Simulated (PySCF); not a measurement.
## Computed NMR parameters against published values

Structure with atom numbers: `[CH2:1]=[CH:2][C:3](=[O:4])[OH:5]`. Hydrogens are named by the atom that carries them. Ha(C1) is cis to C3; Hb(C1) is trans to C3.

Measured values that the calculation should reproduce: δ ¹H Ha(C1) 6.53; H(C2) 6.15; Hb(C1) 5.95 ppm (measured; solution, not stated per compound (mostly CDCl3 or CCl4); Pretsch, Buehlmann, Badertscher, Structure Determination of Organic Compounds, 4th ed. (2009)).
δ ¹³C C1 133.2; C2 128.1 ppm (measured; unspecified (compiled from literature); RSC Adv. 2025, Origin of 13C NMR chemical shifts elucidated based on molecular orbital theory (ESI)).

Calculated, not measured (PySCF): geometry from GFN2-xTB, PBE0/pcSseg-1 with gauge-including orbitals. Relativity neglected, gas phase, a single conformation.

Q: What does the calculation give, and how does it compare?

A: 
Reference values: measured (solution, not stated per compound (mostly CDCl3 or CCl4); Pretsch, Buehlmann, Badertscher, Structure Determination of Organic Compounds, 4th ed. (2009)).
| atoms | quantity | reference | computed | computed, scaled |
| --- | --- | --- | --- | --- |
| Ha(C1) | δ ¹H | 6.53 | 7.09 | 6.79 |
| H(C2) | δ ¹H | 6.15 | 6.36 | 6.10 |
| Hb(C1) | δ ¹H | 5.95 | 6.37 | 6.11 |

Reference values: measured (unspecified (compiled from literature); RSC Adv. 2025, Origin of 13C NMR chemical shifts elucidated based on molecular orbital theory (ESI)).
```csv
atoms,quantity,reference,computed,"computed, scaled"
C1,δ ¹³C,133.2,143.1,137.8
C2,δ ¹³C,128.1,134.1,128.9
```

Computed shifts are σ(ref) − σ with the named reference compound (TMS for H and C) calculated as an isolated molecule at the same level. The measured values may be among those fitted. Shieldings were converted by linear fits to measured shifts (mostly CDCl3, TMS scale, for H and C): ¹H: δ = 30.01 − 0.943σ (rms 0.16 ppm, 131 shifts, 0.17 ppm with the 2 outliers that the fit left out); ¹³C: δ = 180.61 − 0.978σ (rms 2.1 ppm, 210 shifts, 2.3 ppm with the 2 outliers that the fit left out). A few per cent of atoms miss by over 2 rms, more outside the fitted compound classes. Hydrogens on heteroatoms aren't scaled, only referred to computed TMS.

Q: How far are the unscaled ¹H shifts from the references?

A: Mean signed difference +0.40 ppm, mean absolute 0.40 ppm over 3 comparisons; the largest is +0.56 ppm at Ha(C1) (hydrogen on a β carbon of a C=C–C=O unit).

Q: How far are the unscaled ¹³C shifts from the references?

A: Mean signed difference +7.95 ppm, mean absolute 7.95 ppm over 2 comparisons; the largest is +9.9 ppm at C1 (β carbon of a C=C–C=O unit).

Run time: the PBE0/pcSseg-1 NMR shielding run behind this (9 atoms in its input) took 7 s of wall time on one thread (processor not recorded).
